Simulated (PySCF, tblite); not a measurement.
# DMABN (C9H10N2): geometry, infrared bands, NMR shifts, spin-spin couplings and electronic excitations

Wanted: the infrared bands, NMR shifts, spin-spin couplings and electronic excitations of DMABN (C9H10N2) (`CN(C)c1ccc(C#N)cc1`), by calculation.

The runs use tblite 0.8.0 and PySCF 2.14.0, with density-fitted response routines of our own; the level of theory stands in each step. All values are computed, except where a source is named. Atoms are numbered from 0 throughout.

## (1) The starting structure

21 atoms, charge 0, multiplicity 1; geometry from: force field or distance geometry start.

Bonds of the start (Å): C0–N1 1.44, N1–C2 1.46, N1–C3 1.39, C3–C4 1.42, C4–C5 1.40, C5–C6 1.40, C6–C7 1.44, C7–N8 1.16, C6–C9 1.39, C9–C10 1.40, C10–C3 1.40, C0–H11 1.11, C0–H12 1.08, C0–H13 1.10, C2–H14 1.11, C2–H15 1.10, C2–H16 1.09, C4–H17 1.08, C5–H18 1.10, C9–H19 1.09, C10–H20 1.08.

## (2) Relaxing the molecule with GFN2-xTB

What the job is given:

```
{"job": {"kind": "relax", "xc": "GFN2-xTB", "basis": "xTB"}, "charge": 0, "multiplicity": 1}
C     -2.391100     0.677800    -0.943000
N     -1.588900     0.173400     0.142900
C     -2.255000    -0.186900     1.396600
C     -0.209400     0.029500     0.010000
C      0.593800    -0.471600     1.070500
C      1.978900    -0.621400     0.932200
C      2.618100    -0.276500    -0.260700
C      4.041700    -0.426300    -0.391000
N      5.189300    -0.556900    -0.506100
C      1.849300     0.209500    -1.308100
C      0.462500     0.354400    -1.171800
H     -3.464100     0.730900    -0.671700
H     -2.333200     0.029800    -1.809500
H     -2.087200     1.694700    -1.219200
H     -3.347200     0.000500     1.335200
H     -1.894300     0.422700     2.239600
H     -2.127300    -1.242200     1.627600
H      0.154500    -0.757700     2.016000
H      2.555400    -1.003200     1.782200
H      2.327300     0.486700    -2.249300
H     -0.082100     0.749900    -2.022800
```

Run with:

```bash
OMP_NUM_THREADS=2 python probes_run.py task.json out
```

The driver reads the jobs from task.json and runs them one after another.

**Question.** This job is followed by: GFN2-xTB harmonic vibrations, gas phase; PBE0-D3(BJ)/def2-SVP geometry optimisation, gas phase; GIAO PBE0/pcSseg-1 NMR shielding, non-relativistic, gas phase; B3LYP/pcJ-1 indirect spin-spin coupling, non-relativistic, gas phase; TDDFT wB97X-D/def2-SVPD, vertical, gas phase, core orbitals frozen in the response; GIAO CAM-B3LYP/pcSseg-2 NMR shielding, non-relativistic, gas phase. What will the session give for the following? strongest single infrared mode (GFN2-xTB); zero-point energy (GFN2-xTB); point group; rotational constants (main isotopes); ¹³C shifts against TMS (PBE0/pcSseg-1, means over atoms taken as alike); ¹H shifts against TMS (PBE0/pcSseg-1, means over atoms taken as alike); ¹⁵N shifts against NH3 (PBE0/pcSseg-1); largest coupling of the table (B3LYP/pcJ-1); lowest singlet (wB97X-D/def2-SVPD); brightest single state of those computed; lowest triplet; range of the shift of C3.

The runs gave:

```
                                                               quantity                                        value
                              strongest single infrared mode (GFN2-xTB)                        2364 cm⁻¹, 462 km/mol
                                           zero-point energy (GFN2-xTB)                               104.8 kcal/mol
                                                            point group                                           C2
                                   rotational constants (main isotopes)                         3.47, 0.58, 0.50 GHz
¹³C shifts against TMS (PBE0/pcSseg-1, means over atoms taken as alike)  152.6, 140.5, 125.1, 113.8, 103.7, 41.3 ppm
 ¹H shifts against TMS (PBE0/pcSseg-1, means over atoms taken as alike)                         7.58, 6.43, 2.97 ppm
                                 ¹⁵N shifts against NH3 (PBE0/pcSseg-1)                              314.6, 74.8 ppm
                            largest coupling of the table (B3LYP/pcJ-1)                     ¹J(C,H) C5–H18, 170.1 Hz
                                     lowest singlet (wB97X-D/def2-SVPD)                  4.65 eV (266 nm), f = 0.031
                               brightest single state of those computed                  state 7, 6.80 eV, f = 0.576
                                                         lowest triplet                                      3.48 eV
                                               range of the shift of C3                           152.6 to 164.4 ppm
```

**Reading.** Over 23 steps the energy fell by 0.144 eV; of the close pairs, C6–C7 changed most, 1.437 to 1.407 Å (GFN2-xTB). The lowest mode is slightly imaginary (11i cm⁻¹), a soft motion within the noise of the Hessian, so the minimum is not strictly shown. The strongest single mode, at 2364 cm⁻¹, moves mainly C7 and N8. GFN2-xTB is a fitted tight-binding method: band positions and strengths are rough. Its intensities can rank the bands wrongly. The optimisation took 8 steps and gained 0.235 eV; among the close pairs (by a distance rule), C3–C10 changed most, from 1.376 to 1.416 Å (PBE0/def2-SVP). NICS(1)zz of -24 ppm above the planar ring from C3 marks a diatropic (aromatic) ring current. Couplings across rotatable bonds belong to this one conformer; where others are populated, the observed values are averages. The first singlet state (HOMO→LUMO+1 0.88, HOMO−1→LUMO 0.11) lies at 4.65 eV and is weak; of the 10 states computed, the strongest absorption comes from state 7 at 6.80 eV. The lowest triplet lies 1.18 eV below the lowest singlet (triplets in Tamm-Dancoff, singlets in full TDDFT). Across the 2 runs the shift of C3 moves most, between 152.6 (PBE0/pcSseg-1) and 164.4 ppm (CAM-B3LYP/pcSseg-2).

**Sources of the measured values.**

Loos, Jacquemin, substituted benzenes, arXiv:2401.13809 (2024) reports, for the gas: excitation to 1B 2(Val, pi->pi*) 4 eV; excitation to 1A 1(sCT, pi->pi*) 4.57 eV.

Wall times with 21 atoms in the input: PBE0/pcSseg-1 NMR shielding in PySCF, 17 s; TDDFT wB97X-D/def2-SVPD in PySCF, 36 s; B3LYP/pcJ-1 indirect spin-spin coupling in PySCF, 47 s; PBE0-D3(BJ)/def2-SVP geometry optimisation in PySCF, 62 s; CAM-B3LYP/pcSseg-2 NMR shielding in PySCF, 92 s. They ran on 2 threads of AMD EPYC 9R45. Each time covers all that its run computed. The hosts were shared with other jobs.
